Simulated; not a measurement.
According to the unnamed program at the r²SCAN level (PAW), Ta in the bcc (W type) structure (Im-3m) relaxes to a = 3.305 Å.

Electronic character: metallic (no gap).

Measured, for comparison: a (Å) 3.299 [static lattice; 0 K; as given in Daniel Mejia-Rodriguez, S. B. Trickey, Physical review. B. (2018), arXiv:1807.09216] against 3.305. The calculation is for a static lattice.

Symmetry was held in the r²SCAN relaxation. No spin polarisation was allowed. Spin–orbit coupling is left out wherever it is not named.

Potentials: the earlier of the program's two PAW sets. The files were generated under PBE; for other functionals the program regenerates the frozen cores, and for LDA and PBEsol the local potential too.
